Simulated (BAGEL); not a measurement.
# C2H3Cl (SMILES C=CCl), step by step

We compute a single-point energy (HF/def2-SVP), then the energy (NEVPT2(2,2)/def2-SVP) of C2H3Cl. 

Program for the calculation: BAGEL 1.2.2.

5 further runs of the same task are left out: 1 that didn't finish, 4 set aside as unsound or not needed.

**What was measured.**

From NIST CCCBDB, for the gas: dipole moment 1.45 D.

How close the calculation comes is told below.

### 1 Starting point

C2H3Cl: 6 atoms, total charge 0, spin state singlet. SMILES: `C=CCl`. The shape is that of a PBE0-D4/def2-TZVP optimisation.

Bond lengths: C1–C2 1.320 Å, C2–Cl3 1.721 Å, C1–H4 1.083 Å, C1–H5 1.083 Å, C2–H6 1.083 Å. Angles: C1–C2–Cl3 123.5°, C1–C2–H6 123.6°, Cl3–C2–H6 112.9°, C2–C1–H4 122.1°, C2–C1–H5 119.4°, H4–C1–H5 118.4°.

### 2 A single-point energy at HF/def2-SVP (density fitting with svp-jkfit) (run 1)

The input, hf.json:

```json
{ "bagel": [

{
  "title": "molecule",
  "basis": "svp",
  "df_basis": "svp-jkfit",
  "angstrom": true,
  "geometry": [
    { "atom": "C", "xyz": [      -0.461860,       0.202020,      -0.539180 ] },
    { "atom": "C", "xyz": [       0.378470,      -0.011560,       0.455830 ] },
    { "atom": "Cl", "xyz": [       0.897380,      -1.579540,       0.939640 ] },
    { "atom": "H", "xyz": [      -0.883050,      -0.607730,      -1.121290 ] },
    { "atom": "H", "xyz": [      -0.744690,       1.217510,      -0.788270 ] },
    { "atom": "H", "xyz": [       0.813760,       0.779300,       1.053260 ] }
  ]
},

{
  "title": "hf"
},

{
  "title": "print",
  "file": "orbitals.molden",
  "orbitals": true
}

]}
```

On the command line:

```bash
$ BAGEL_NUM_THREADS=1 BAGEL hf.json > hf.out
```

The program printed:

```text
* using 1 threads per process

  ===============================================================
  ===============================================================

  *** Geometry ***

  { "atom" : "C", "xyz" : [     -0.872789,      0.381762,     -1.018903 ] },
  { "atom" : "C", "xyz" : [      0.715205,     -0.021845,      0.861394 ] },
  { "atom" : "Cl", "xyz" : [      1.695802,     -2.984898,      1.775662 ] },
  { "atom" : "H", "xyz" : [     -1.668723,     -1.148443,     -2.118931 ] },
  { "atom" : "H", "xyz" : [     -1.407260,      2.300760,     -1.489614 ] },
  { "atom" : "H", "xyz" : [      1.537784,      1.472664,      1.990373 ] },

  Number of auxiliary basis functions:      332

  Since a DF basis is specified, we compute 2- and 3-index integrals:
    o Being stored without compression. Storage requirement is 0.010 GB

  Number of basis functions:       61
  Number of electrons      :       32

    * METHOD: MOLECULE                             0.09

  *** RHF ***

  === Nuclear Repulsion ===
    89.2688569740

      * DIIS with orbital gradients will be used.

  === RHF iteration (svp) ===
      0       -536.67513430          0.01516322           0.02
      1       -536.73635166          0.00669272           0.02
      2       -536.74659092          0.00161774           0.02
      3       -536.74766078          0.00050681           0.02
      4       -536.74773745          0.00014675           0.02
      5       -536.74775368          0.00006353           0.02
      6       -536.74775629          0.00001602           0.02
      7       -536.74775646          0.00000357           0.02
      8       -536.74775647          0.00000101           0.02
      9       -536.74775647          0.00000036           0.02
     10       -536.74775647          0.00000010           0.02
     11       -536.74775647          0.00000004           0.02
     12       -536.74775647          0.00000001           0.02
    * SCF iteration converged.

    * Permanent dipole moment:
           (    0.204877,    -0.561250,     0.196278) a.u.

    * METHOD: HF                                   0.30

    * METHOD: PRINT                                0.01

  ===============================================================
```

Run time: 0.52 s. Hardware: 1 thread of Arm Neoverse V1, shared host; peak memory 0.081 GiB.

### 3 The energy at NEVPT2(2,2)/def2-SVP (density fitting with svp-jkfit) (run 2)

The input, nevpt2.json:

```json
{ "bagel" : [

{
  "title" : "molecule",
  "basis" : "svp",
  "df_basis" : "svp-jkfit",
  "angstrom" : true,
  "geometry" : [
    { "atom" : "C", "xyz" : [   -0.461860,    0.202020,   -0.539180 ] },
    { "atom" : "C", "xyz" : [    0.378470,   -0.011560,    0.455830 ] },
    { "atom" : "Cl", "xyz" : [    0.897380,   -1.579540,    0.939640 ] },
    { "atom" : "H", "xyz" : [   -0.883050,   -0.607730,   -1.121290 ] },
    { "atom" : "H", "xyz" : [   -0.744690,    1.217510,   -0.788270 ] },
    { "atom" : "H", "xyz" : [    0.813760,    0.779300,    1.053260 ] }
  ]
},
{
  "title" : "hf"
},
{
  "title" : "nevpt2",
  "nstate" : 1,
  "nact" : 2,
  "nclosed" : 15,
  "active" : [16, 17],
  "maxiter" : 200,
  "natocc" : true,
  "ncore" : 7
}

]}
```

On the command line:

```bash
$ BAGEL_NUM_THREADS=1 BAGEL nevpt2.json > nevpt2.out
```

The program printed:

```text
* using 1 threads per process

  ===============================================================
  ===============================================================

  *** Geometry ***

  { "atom" : "C", "xyz" : [     -0.872789,      0.381762,     -1.018903 ] },
  { "atom" : "C", "xyz" : [      0.715205,     -0.021845,      0.861394 ] },
  { "atom" : "Cl", "xyz" : [      1.695802,     -2.984898,      1.775662 ] },
  { "atom" : "H", "xyz" : [     -1.668723,     -1.148443,     -2.118931 ] },
  { "atom" : "H", "xyz" : [     -1.407260,      2.300760,     -1.489614 ] },
  { "atom" : "H", "xyz" : [      1.537784,      1.472664,      1.990373 ] },

  Number of auxiliary basis functions:      332

  Since a DF basis is specified, we compute 2- and 3-index integrals:
    o Being stored without compression. Storage requirement is 0.010 GB

[... 18 lines left out ...]
    * SCF iteration converged.
[... 1 line left out ...]
    * Permanent dipole moment:
[... 20 lines left out ...]
    * Using the second-order algorithm

      0  0      -536.75853108     1.82e-03      0.01

      1  0      -536.77252119     1.31e-03      0.09
[... 19 lines of this table left out ...]
     11  0      -536.77563131     7.49e-09      0.07

    * Second-order optimization converged. *

     guess   0:   closed 1.                   open ..

  === FCI iteration ===

      0  0      -536.74688841     6.86e-02      0.00
      1  0      -536.77562801     6.20e-04      0.00
      2  0 *    -536.77563131     3.39e-16      0.00

     * ci vector, state   0, <S^2> = 0.0000
       2.     0.9787518679
       .2    -0.2050482406

  === DF-NEVPT2 calculation ===

    * 3-index integral transformation done
    * assembly done

      NEVPT2 correlation energy:   -0.3773417588      0.06

          (+0)     -0.2758625239
          (+0)'    -0.0345479291
          (+1)     -0.0124061100
          (+1)'    -0.0000000000
          (+2)     -0.0008856551
          (-1)     -0.0492580109
          (-1)'     0.0000000000
          (-2)     -0.0043815299

      NEVPT2 total energy:       -537.1529730665

    * METHOD: NEVPT2                               1.13

  ===============================================================
```

Wall time 1.6 s (1 thread of Arm Neoverse V1, shared host); peak memory 0.14 GiB.

### 4 What came out

| quantity | value |
| --- | --- |
| run 1, HF/def2-SVP: total energy | -536.74776 Eh |
| run 1, HF/def2-SVP: dipole moment | 1.60 D |
| run 1, HF/def2-SVP: HOMO energy | -10.07 eV |
| run 1, HF/def2-SVP: LUMO energy | 4.07 eV |
| run 1, HF/def2-SVP: HOMO–LUMO gap | 14.15 eV |
| run 2, NEVPT2(2,2)/def2-SVP: total energy | -537.15297 Eh |

In words: At HF/def2-SVP: Experiment gives 1.45 D for the dipole moment (NIST CCCBDB), so the computed value is 0.15 D (10 %) too high.
